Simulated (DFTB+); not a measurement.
DFTB+ input (SCC-DFTB): The folder sk holds the Slater-Koster set scc that CP2K ships.

```
Geometry = xyzFormat {
9

C      1.52595049     0.66962465    -0.00514131
C      0.01306672     0.83177596     0.01107469
S     -0.76842299    -0.82795444    -0.00401662
H     -2.04530251    -0.41196503     0.01342695
H     -0.30620621     1.36414052     0.90638732
H     -0.32262366     1.38796375    -0.86351038
H      2.00875442     1.64843170     0.00355520
H      1.87121493     0.11325855     0.86772264
H      1.85482770     0.13703792    -0.89891611
}
Driver = GeometryOptimization {
  Optimizer = Rational {}
  MaxSteps = 500
  OutputPrefix = "geo_end"
  Convergence { GradElem = 1e-5 }
}
Hamiltonian = DFTB {
  SCC = Yes
  SCCTolerance = 1e-8
  MaxSCCIterations = 300
  Charge = 0
  SlaterKosterFiles = Type2FileNames {
    Prefix = "sk/"
    Separator = ""
    Suffix = ".spl"
    LowerCaseTypeName = Yes
  }
  MaxAngularMomentum {
    C = "p"
    H = "s"
    S = "d"
  }
  Filling = Fermi { Temperature [K] = 0 }
}
ParserOptions { ParserVersion = 14 }
```

Output:

```
|===============================================================================
|
|  DFTB+ development version
|
|  Copyright (C) 2006 - 2025  DFTB+ developers group
|
|===============================================================================
|
|  When publishing results obtained with DFTB+, please cite the following
|  reference:
|
|    Recent Developments in DFTB+, a Software Package for Efficient Atomistic
|    Quantum Mechanical Simulations, J. Phys. Chem. A 129, 5373−5390 (2025).
|    [https://doi.org/10.1021/acs.jpca.5c01146]
|
|  You should also cite additional publications crediting the parametrization
|  data you use. Please consult the documentation of the SK-files for the
|  references.
|
|===============================================================================

Reading input file 'dftb_in.hsd'
Parser version: 14

--------------------------------------------------------------------------------
Reading SK-files:
./sk/cc.spl
./sk/cs.spl
./sk/ch.spl
./sk/ss.spl
./sk/sh.spl
./sk/hh.spl
Done.

Processed input in HSD format written to 'dftb_pin.hsd'

Starting initialization...
--------------------------------------------------------------------------------
Mode:                        Geometry optimisation relaxation
Self consistent charges:     Yes
SCC-tolerance:                 0.100000E-07
Max. scc iterations:                    300
Shell resolved Hubbard:      No
Spin polarisation:           No
Nr. of up electrons:            10.000000
Nr. of down electrons:          10.000000
Periodic boundaries:         No
Electronic solver:           Relatively robust
Mixer:                       Broyden mixer
Mixing parameter:                  0.200000
Nr. of chrg. vec. in memory:            300
Max. SCC-cycles:                        300
Max. nr. of geometry steps:             500
Electronic temperature:              0.100000E-07 H      0.272114E-06 eV
Initial charges:             Set automatically (system chrg:   0.000E+00)
Included shells:             C:  s, p
                             S:  s, p, d
                             H:  s
Extra options:
                             Mulliken analysis
[...]
********************************************************************************
 iSCC Total electronic   Diff electronic      SCC error
    4   -0.81774586E+01   -0.17763568E-14    0.17165327E-08
********************************************************************************

 Total charge:     0.00000000

 Atomic gross charges (e)
 Atom           Charge
    1      -0.16879729
    2      -0.02731375
    3      -0.21252556
    4       0.11884271
    5       0.05102791
    6       0.05102791
    7       0.05638825
    8       0.06567491
    9       0.06567491

Nr. of electrons (up):     20.00000000
Atom populations (up)
 Atom       Population
    1       4.16879729
    2       4.02731375
    3       6.21252556
    4       0.88115729
    5       0.94897209
    6       0.94897209
    7       0.94361175
    8       0.93432509
    9       0.93432509

l-shell populations (up)
 Atom Sh.   l       Population
    1   1   0       1.25339532
    1   2   1       2.91540197
    2   1   0       1.25064093
    2   2   1       2.77667282
    3   1   0       1.80311439
    3   2   1       4.38983140
    3   3   2       0.01957977
    4   1   0       0.88115729
    5   1   0       0.94897209
    6   1   0       0.94897209
    7   1   0       0.94361175
    8   1   0       0.93432509
    9   1   0       0.93432509

Orbital populations (up)
 Atom Sh.   l   m       Population  Label
    1   1   0   0       1.25339532  s
    1   2   1  -1       0.97930912  p_y
    1   2   1   0       0.98810341  p_z
    1   2   1   1       0.94798944  p_x
    2   1   0   0       1.25064093  s
    2   2   1  -1       0.88689487  p_y
    2   2   1   0       0.96067677  p_z
    2   2   1   1       0.92910118  p_x
    3   1   0   0       1.80311439  s
    3   2   1  -1       1.28138412  p_y
    3   2   1   0       1.98811367  p_z
    3   2   1   1       1.12033360  p_x
    3   3   2  -2      -0.00543602  d_xy
    3   3   2  -1       0.02007709  d_yz
    3   3   2   0      -0.00271283  d_z2
    3   3   2   1       0.00419633  d_xz
    3   3   2   2       0.00345521  d_x2-y2
    4   1   0   0       0.88115729  s
    5   1   0   0       0.94897209  s
    6   1   0   0       0.94897209  s
    7   1   0   0       0.94361175  s
    8   1   0   0       0.93432509  s
    9   1   0   0       0.93432509  s

Fermi level:                        -0.1292146201 H           -3.5161 eV
Band energy:                        -7.9024861853 H         -215.0376 eV
TS:                                  0.0000000000 H            0.0000 eV
Band free energy (E-TS):            -7.9024861853 H         -215.0376 eV
Extrapolated E(0K):                 -7.9024861853 H         -215.0376 eV
Input / Output electrons (q):     20.0000000000     20.0000000000

Energy H0:                          -8.1821715009 H         -222.6482 eV
Energy SCC:                          0.0047128648 H            0.1282 eV
Total Electronic energy:            -8.1774586361 H         -222.5200 eV
Repulsive energy:                    0.0647583427 H            1.7622 eV
Total energy:                       -8.1127002934 H         -220.7578 eV
Extrapolated to 0:                  -8.1127002934 H         -220.7578 eV
Total Mermin free energy:           -8.1127002934 H         -220.7578 eV
Force related energy:               -8.1127002934 H         -220.7578 eV

Non-constrained calculation

SCC converged

Full geometry written in geo_end.{xyz|gen}

Dipole moment:   -0.02009620    0.45856304    0.00635821 au
Dipole moment:   -0.05107946    1.16555109    0.01616096 Debye

Geometry converged
```
